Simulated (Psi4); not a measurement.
# C2H7N (dimethylamine) at PBE0/cc-pVDZ

Aim: the energy change on altering one bond length of C2H7N (dimethylamine) at PBE0/cc-pVDZ, from 2 runs. 

The results are computed with Psi4 1.11.

**What was measured.**

From NIST CCCBDB, for the gas: dipole moment 1.03 D.

The results are compared with them further down.

### Step 1. The structure to begin with

C2H7N has 10 atoms, charge 0, and is taken as a singlet. SMILES: `CNC`. The shape is that of a PBE0-D4/def2-TZVP optimisation.

Bond lengths: C1–N2 1.445 Å, N2–C3 1.445 Å, C1–H4 1.092 Å, C1–H5 1.094 Å, C1–H6 1.104 Å, N2–H7 1.011 Å, C3–H8 1.094 Å, C3–H9 1.092 Å, C3–H10 1.104 Å. Some angles: C1–N2–C3 112.8°, C1–N2–H7 109.8°, C3–N2–H7 109.8°, N2–C1–H4 110.0°, N2–C1–H5 109.4°, N2–C1–H6 114.0°, N2–C3–H8 109.4°, N2–C3–H9 110.0°, N2–C3–H10 114.0°, H4–C1–H5 107.5°.

### Step 2. Energy and forces at PBE0/cc-pVDZ

calc.inp reads:

```
memory 1.6 GB

molecule {
  0 1
  C     -0.856700     0.407300    -0.748800
  N     -0.459900    -0.174400     0.512500
  C      0.945800    -0.503900     0.558500
  H     -1.910600     0.690500    -0.714000
  H     -0.740700    -0.334800    -1.544500
  H     -0.268400     1.295100    -1.038900
  H     -0.689100     0.456900     1.268600
  H      1.158300    -1.294800    -0.167100
  H      1.207400    -0.885700     1.547500
  H      1.613700     0.343700     0.326200
  symmetry c1
  no_reorient
  no_com
}

set puream true
set e_convergence 1e-09
set d_convergence 1e-08
set scf_type pk
set dft_radial_points 99
set dft_spherical_points 590

E, wfn = gradient('pbe0/cc-pVDZ', return_wfn=True)
oeprop(wfn, 'MULLIKEN_CHARGES', 'WIBERG_LOWDIN_INDICES', 'MAYER_INDICES', title='PBE0')
```

Launch:

```
$ psi4 calc.inp calc.out -n 1
```

calc.out, shortened:

```text
[...]
  Running in c1 symmetry.
[...]
  Nuclear repulsion =   84.520059176913307
[...]
  Multiplicity = 1
[...]
  Nalpha       = 13
  Nbeta        = 13
[...]
    Number of basis functions: 77
[...]
   @RKS iter   1:  -134.73769137570764   -2.17961e-01   9.13041e-03 ADIIS/DIIS
[...]
   @RKS iter  10:  -134.99979073767184   -4.37694e-12   3.83316e-09 DIIS
[...]
    Orbital Energies [Eh]
    ---------------------
    Doubly Occupied:
       1A    -14.370071     2A    -10.241154     3A    -10.241141
       4A     -0.923011     5A     -0.717160     6A     -0.640496
       7A     -0.499286     8A     -0.450527     9A     -0.444859
      10A     -0.391085    11A     -0.370162    12A     -0.367603
      13A     -0.224434
[...]
  @RKS Final Energy:  -134.99979073767184
   => Energetics <=
    Nuclear Repulsion Energy =             84.5200591769133069
    One-Electron Energy =                -348.3019529520285573
    Two-Electron Energy =                 144.1543649233780684
    DFT Exchange-Correlation Energy =     -15.3722618859346714
    Empirical Dispersion Energy =           0.0000000000000000
    VV10 Nonlocal Energy =                  0.0000000000000000
    Total Energy =                       -134.9997907376718445
[...]
 Multipole Moments:
 ------------------------------------------------------------------------------------
     Multipole            Electronic (a.u.)      Nuclear  (a.u.)        Total (a.u.)
 ------------------------------------------------------------------------------------
 L = 1.  Multiply by 2.5417464519 to convert [e a0] to [Debye]
 Dipole X            :          4.4923637           -4.3730152            0.1193484
 Dipole Y            :          3.2046724           -2.8903361            0.3143363
 Dipole Z            :         -3.9583177            4.0128334            0.0545157
 Magnitude           :                                                    0.3406220
[...]
  -Total Gradient:
     Atom            X                  Y                   Z
    ------   -----------------  -----------------  -----------------
       1       -0.002564367588     0.001274233811    -0.006289132766
       2        0.000949737134     0.006702638091     0.003365264221
       3        0.006141065654    -0.003145962455    -0.000056388010
       4        0.005592622172    -0.001487811911     0.000070369285
       5       -0.000489682699     0.003686904568     0.004459107665
       6       -0.002678466424    -0.004921474410     0.002445799579
       7        0.000559073567    -0.004427310202    -0.003849207611
       8       -0.001487814172     0.004209499619     0.003773222454
       9       -0.001571531144     0.002119988406    -0.005080554368
      10       -0.004451157700    -0.004011019149     0.001162019899
[...]
  Mulliken Charges: (a.u.)
   Center  Symbol    Alpha    Beta     Spin     Total
       1     C     3.00392  3.00392  0.00000 -0.00783
       2     N     3.63172  3.63172  0.00000 -0.26345
       3     C     3.00393  3.00393  0.00000 -0.00786
       4     H     0.48104  0.48104  0.00000  0.03792
       5     H     0.47812  0.47812  0.00000  0.04377
       6     H     0.49311  0.49311  0.00000  0.01378
       7     H     0.45590  0.45590  0.00000  0.08819
       8     H     0.47812  0.47812  0.00000  0.04377
       9     H     0.48103  0.48103  0.00000  0.03793
      10     H     0.49311  0.49311  0.00000  0.01378
[...]
```

Run time: 26 s. Hardware: 1 thread of Intel Xeon Platinum 8488C (Sapphire Rapids), shared host; peak memory 0.93 GiB.

### Step 3. The distorted shape: the energy at PBE0/cc-pVDZ

c2h7n.xyz reads:

```xyz
10
C2H7N
C     -1.190667    -0.016522    -0.632644
N     -0.793867    -0.598222     0.628656
C      0.611833    -0.927722     0.674656
H     -2.244567     0.266678    -0.597844
H     -1.074667    -0.758622    -1.428344
H     -0.602367     0.871278    -0.922744
H     -1.023067     0.033078     1.384756
H      0.824333    -1.718622    -0.050944
H      0.873433    -1.309522     1.663656
H      1.613700     0.343700     0.326200
```

c2h7n.py reads:

```python
import psi4

psi4.set_memory(1600000000)
psi4.set_num_threads(1)
psi4.set_output_file('c2h7n.out', False)

with open('c2h7n.xyz') as f:
    atoms = ''.join(f.readlines()[2:])
m = psi4.geometry('0 1\n' + atoms + 'symmetry c1')

options = {'basis': 'cc-pVDZ', 'puream': True, 'e_convergence': 1e-09, 'd_convergence': 1e-08, 'scf_type': 'pk', 'dft_radial_points': 99, 'dft_spherical_points': 590}
psi4.set_options(options)

e_tot, wfn = psi4.energy("PBE0", molecule=m, return_wfn=True)
psi4.oeprop(wfn, "LOWDIN_CHARGES", "WIBERG_LOWDIN_INDICES", "MULLIKEN_CHARGES")
print(f'PBE0 energy: {e_tot:.10f} Eh')
```

Launch:

```
$ python c2h7n.py
```

c2h7n.out, shortened:

```text
[...]
  Running in c1 symmetry.
[...]
  Nuclear repulsion =   82.958144709414697
[...]
  Multiplicity = 1
[...]
  Nalpha       = 13
  Nbeta        = 13
[...]
    Number of basis functions: 77
[...]
   @RKS iter   1:  -134.64569059405440   -2.93465e-01   9.27518e-03 DIIS/ADIIS
[...]
   @RKS iter  11:  -134.93552871107519   -2.18847e-12   6.69483e-09 DIIS
[...]
  @RKS Final Energy:  -134.93552871107519
   => Energetics <=
    Nuclear Repulsion Energy =             82.9581447094146966
    One-Electron Energy =                -344.9441243776145711
    Two-Electron Energy =                 142.3143076800059532
    DFT Exchange-Correlation Energy =     -15.2638567228812487
    Empirical Dispersion Energy =           0.0000000000000000
    VV10 Nonlocal Energy =                  0.0000000000000000
    Total Energy =                       -134.9355287110751931
[...]
 Multipole Moments:
 ------------------------------------------------------------------------------------
     Multipole            Electronic (a.u.)      Nuclear  (a.u.)        Total (a.u.)
 ------------------------------------------------------------------------------------
 L = 1.  Multiply by 2.5417464519 to convert [e a0] to [Debye]
 Dipole X            :         -1.6537960            1.3403410           -0.3134551
 Dipole Y            :         -1.0168487            1.0741317            0.0572830
 Dipole Z            :          1.1486692           -1.0604243            0.0882449
 Magnitude           :                                                    0.3306397
[...]
  Mulliken Charges: (a.u.)
   Center  Symbol    Alpha    Beta     Spin     Total
       1     C     3.00006  3.00006  0.00000 -0.00012
       2     N     3.60999  3.60999  0.00000 -0.21998
       3     C     3.03174  3.03174  0.00000 -0.06348
       4     H     0.47980  0.47980  0.00000  0.04040
       5     H     0.47542  0.47542  0.00000  0.04916
       6     H     0.48505  0.48505  0.00000  0.02991
       7     H     0.44810  0.44810  0.00000  0.10380
       8     H     0.46484  0.46484  0.00000  0.07032
       9     H     0.47126  0.47126  0.00000  0.05747
      10     H     0.53375  0.53375  0.00000 -0.06749
[...]
```

On the terminal:

```text
PBE0 energy: -134.9355287111 Eh
```

Wall time 23 s (1 thread of Intel Xeon Platinum 8488C (Sapphire Rapids), shared host); peak memory 0.93 GiB.

### Step 4. Summary of results

At PBE0/cc-pVDZ:

| quantity | value |
| --- | --- |
| first shape: total energy | -134.99979 Eh |
| first shape: dipole moment | 0.87 D |
| first shape: HOMO energy | -6.11 eV |
| first shape: LUMO energy | 2.00 eV |
| first shape: HOMO–LUMO gap | 8.11 eV |
| first shape: largest force on an atom | 0.389 eV/Å |
| distorted shape: total energy | -134.93553 Eh |
| distorted shape: dipole moment | 0.84 D |
| distorted shape: HOMO energy | -6.38 eV |
| distorted shape: LUMO energy | 0.53 eV |
| distorted shape: HOMO–LUMO gap | 6.91 eV |
| energy change with the C3–H10 bond stretched from 1.104 to 1.656 Å | 1.749 eV |

**Reading.** With the C3–H10 bond stretched from 1.104 to 1.656 Å the energy rises by 1.75 eV (40 kcal/mol). The first shape isn't relaxed at this level, so the change isn't measured from a minimum. The largest force (first shape) is 0.39 eV/Å: the shape isn't a stationary point for this species at this level. Mulliken charges (first shape) run from -0.26 on N2 to +0.09 on H7; they depend strongly on the basis. The measured dipole moment is 1.03 D (NIST CCCBDB); the computed value is 0.16 D (16 %) too low. Mulliken charges (distorted shape) run from -0.22 on N2 to +0.10 on H7.
